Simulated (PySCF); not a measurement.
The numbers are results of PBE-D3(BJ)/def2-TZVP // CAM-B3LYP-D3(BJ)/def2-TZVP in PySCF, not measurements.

```python
import json, numpy as np
from pyscf import gto, dft
from fastk import lowrank_exchange
atoms = """
C     -0.462905     0.005861     0.028521
C      0.967181    -0.450128     0.069834
O      1.940167     0.157940    -0.174622
H     -1.012956    -0.634375    -0.659988
H     -0.899659    -0.129556     1.017222
H     -0.531829     1.050259    -0.280968
"""
def scf(charge, spin, dm0=None):
    mol = gto.M(atom=atoms, basis='def2-tzvp', ecp={}, charge=charge, spin=spin, verbose=4, max_memory=5040)
    mf = dft.KS(mol, xc='pbe').density_fit(auxbasis="def2-universal-jkfit")
    mf.disp = 'd3bj'
    mf.grids.level = 3
    mf.conv_tol = 1e-8
    mf.max_cycle = 60
    mf.kernel(dm0)
    if not mf.converged:
        mf = mf.newton().run(mf.mo_coeff, mf.mo_occ).undo_soscf()
    return mf
mf = scf(0, 1)
lowrank_exchange(mf)  # same exchange matrices as the stock routine, built faster for response steps
mo, _, stable, _ = mf.stability(return_status=True)
if not stable:
    mf.kernel(mf.make_rdm1(mo, mf.mo_occ))
e, occ = np.ravel(mf.mo_energy), np.ravel(mf.mo_occ)
ev = 27.211386245988
occupied, empty = np.sort(e[occ > 0]) * ev, np.sort(e[occ == 0]) * ev
print("highest occupied levels (eV):", np.round(occupied[-6:], 3))
print("lowest empty levels (eV):", np.round(empty[:6], 3))
res = dict(converged=bool(mf.converged), energy=mf.e_tot, dispersion=float(mf.get_dispersion()) if mf.do_disp() else 0.0, nlc=bool(mf.do_nlc()), nao=mf.mol.nao, cycles=mf.cycles,
           occupied=occupied[-8:].tolist(), empty=empty[:8].tolist(), dipole=mf.dip_moment().tolist(), s2=float(mf.spin_square()[0]),
           mulliken=mf.mulliken_pop(verbose=3)[1].tolist(), meta_lowdin=mf.mulliken_meta(verbose=3)[1].tolist())
res["spin_pop"] = mf.mulliken_spin_pop(verbose=3)[1].tolist()
json.dump(res, open("result.json", "w"))
```

Output (fastk is a local helper that only speeds up exchange builds; the second block of atomic charges is the meta-Löwdin one):

```
nuclear repulsion = 63.3015319779741
number of shells = 45
number of NR pGTOs = 162
number of NR cGTOs = 111
basis = def2-tzvp
ecp = {}

******** <class 'pyscf.df.df_jk.DFUKS'> ********
method = DFUKS
initial guess = minao
damping factor = 0
level_shift factor = 0
DIIS = <class 'pyscf.scf.diis.CDIIS'>
diis_start_cycle = 1
diis_space = 8
diis_damp = 0
SCF conv_tol = 1e-08
SCF conv_tol_grad = None
SCF max_cycles = 60
direct_scf = False
number electrons alpha = 12  beta = 11
XC library pyscf.dft.libxc version 7.1.2
    S. Lehtola, C. Steigemann, M. J. T. Oliveira, and M. A. L. Marques,  SoftwareX 7, 1–5 (2018)
XC functionals = pbe
    J. P. Perdew, K. Burke, and M. Ernzerhof,  Phys. Rev. Lett. 77, 3865 (1996)
    J. P. Perdew, K. Burke, and M. Ernzerhof,  Phys. Rev. Lett. 78, 1396 (1997)
    J. P. Perdew, K. Burke, and M. Ernzerhof,  Phys. Rev. Lett. 77, 3865 (1996)
    J. P. Perdew, K. Burke, and M. Ernzerhof,  Phys. Rev. Lett. 78, 1396 (1997)
radial grids:
    Treutler-Ahlrichs [JCP 102, 346 (1995); DOI:10.1063/1.469408] (M4) radial grids

becke partition: Becke, JCP 88, 2547 (1988); DOI:10.1063/1.454033
grids dens level: 3
symmetrized grids: False
small_rho_cutoff = 0
tot grids = 71744
Calc dispersion correction with DFTD3.
Parameters: xc=pbe, version=d3bj, atm=False
init E= -153.270388667906
  alpha nocc = 12  HOMO = -0.178793060647944  LUMO = -0.098049544871273
  beta  nocc = 11  HOMO = -0.410770113627325  LUMO = -0.178793060647937

WARN: HOMO -0.178793060647944 >= LUMO -0.178793060647937

cycle= 1 E= -152.956174102694  delta_E= 0.314  |g|= 0.532  |ddm|= 1.53
  alpha nocc = 12  HOMO = -0.0546100713428821  LUMO = 0.0302594097481368
  beta  nocc = 11  HOMO = -0.218226769826487  LUMO = -0.0254640755136748
  HOMO = -0.0546100713429  LUMO = -0.0254640755137  gap/eV = 0.79310
cycle= 2 E= -152.073858636126  delta_E= 0.882  |g|= 1.53  |ddm|= 6.31
  alpha nocc = 12  HOMO = -0.133950715006272  LUMO = -0.0329035478299815
  beta  nocc = 11  HOMO = -0.308574510159499  LUMO = -0.0790248776613431
  HOMO = -0.133950715006  LUMO = -0.0790248776613  gap/eV = 1.49461
cycle= 3 E= -153.041417597297  delta_E= -0.968  |g|= 0.213  |ddm|= 5.63
  alpha nocc = 12  HOMO = -0.159997833318503  LUMO = -0.0542875690144449
  beta  nocc = 11  HOMO = -0.325650961328137  LUMO = -0.103286080128466
  HOMO = -0.159997833319  LUMO = -0.103286080128  gap/eV = 1.54321
cycle= 4 E= -153.061821189175  delta_E= -0.0204  |g|= 0.0648  |ddm|= 0.305
  alpha nocc = 12  HOMO = -0.158454223207418  LUMO = -0.0525802833858542
  beta  nocc = 11  HOMO = -0.32160379274438  LUMO = -0.100240036898626
  HOMO = -0.158454223207  LUMO = -0.100240036899  gap/eV = 1.58409
cycle= 5 E= -153.06365683989  delta_E= -0.00184  |g|= 0.0169  |ddm|= 0.0485
  alpha nocc = 12  HOMO = -0.154578490454458  LUMO = -0.0487986930753834
  beta  nocc = 11  HOMO = -0.31857761347284  LUMO = -0.0963401566711752
  HOMO = -0.154578490454  LUMO = -0.0963401566712  gap/eV = 1.58475
cycle= 6 E= -153.063788439917  delta_E= -0.000132  |g|= 0.00503  |ddm|= 0.0554
  alpha nocc = 12  HOMO = -0.155363620283438  LUMO = -0.0496947409901303
  beta  nocc = 11  HOMO = -0.31943744368737  LUMO = -0.0970165809522534
  HOMO = -0.155363620283  LUMO = -0.0970165809523  gap/eV = 1.58770
cycle= 7 E= -153.063801122558  delta_E= -1.27e-05  |g|= 0.000912  |ddm|= 0.0152
  alpha nocc = 12  HOMO = -0.155296369461929  LUMO = -0.0495784492304274
  beta  nocc = 11  HOMO = -0.319364800640024  LUMO = -0.096898687184293
  HOMO = -0.155296369462  LUMO = -0.0968986871843  gap/eV = 1.58908
cycle= 8 E= -153.063801514776  delta_E= -3.92e-07  |g|= 0.000227  |ddm|= 0.00126
  alpha nocc = 12  HOMO = -0.155323516351565  LUMO = -0.049600300030523
  beta  nocc = 11  HOMO = -0.319384170276582  LUMO = -0.0969092543476968
  HOMO = -0.155323516352  LUMO = -0.0969092543477  gap/eV = 1.58953
cycle= 9 E= -153.063801543788  delta_E= -2.9e-08  |g|= 3.67e-05  |ddm|= 0.000432
  alpha nocc = 12  HOMO = -0.15532336891064  LUMO = -0.0495995406024186
  beta  nocc = 11  HOMO = -0.319379142271089  LUMO = -0.096906549651635
  HOMO = -0.155323368911  LUMO = -0.0969065496516  gap/eV = 1.58960
cycle= 10 E= -153.0638015448  delta_E= -1.01e-09  |g|= 1.31e-05  |ddm|= 5.57e-05
  alpha nocc = 12  HOMO = -0.155324325899265  LUMO = -0.0496013312648991
  beta  nocc = 11  HOMO = -0.3193820550464  LUMO = -0.0969076949072125
  HOMO = -0.155324325899  LUMO = -0.0969076949072  gap/eV = 1.58960
Extra cycle  E= -153.063801544709  delta_E= 9.12e-11  |g|= 2.4e-05  |ddm|= 4.12e-05
converged SCF energy = -153.063801544709  <S^2> = 0.75191062  2S+1 = 2.0019097
uhf_internal: lowest eigs of H = [0.44722268 0.46144284 0.46473547]
<class 'pyscf.df.df_jk.DFUKS'> wavefunction is stable in the internal stability analysis
highest occupied levels (eV): [-11.     -9.706  -9.584  -9.38   -8.691  -4.227]
lowest empty levels (eV): [-2.637 -1.792 -1.35   0.656  0.777  2.017]
Calc dispersion correction with DFTD3.
Parameters: xc=pbe, version=d3bj, atm=False
Dipole moment(X, Y, Z, Debye): -2.39277,  0.16397,  0.10954
 ** Mulliken atomic charges   ( Nelec_alpha | Nelec_beta ) **
charge of  0C =     -0.22905  (     3.11617      3.11288 )
charge of  1C =     -0.03682  (     3.35776      2.67906 )
charge of  2O =     -0.11928  (     4.17894      3.94034 )
charge of  3H =      0.13745  (     0.43396      0.42859 )
charge of  4H =      0.13747  (     0.43396      0.42858 )
charge of  5H =      0.11024  (     0.47922      0.41055 )
 ** Mulliken pop alpha/beta on meta-lowdin orthogonal AOs **
 ** Mulliken atomic charges   ( Nelec_alpha | Nelec_beta ) **
charge of  0C =     -0.38831  (     3.23844      3.14987 )
charge of  1C =      0.19678  (     3.20883      2.59439 )
charge of  2O =     -0.25191  (     4.25578      3.99613 )
charge of  3H =      0.15681  (     0.42001      0.42318 )
charge of  4H =      0.15691  (     0.41997      0.42311 )
charge of  5H =      0.12972  (     0.45697      0.41332 )
 ** Mulliken Spin Density (per atom)  **
spin density of  0 C =      0.00329
spin density of  1 C =      0.67869
spin density of  2 O =      0.23860
spin density of  3 H =      0.00537
spin density of  4 H =      0.00538
spin density of  5 H =      0.06867
```

Cost: around 80 core-seconds (rough).
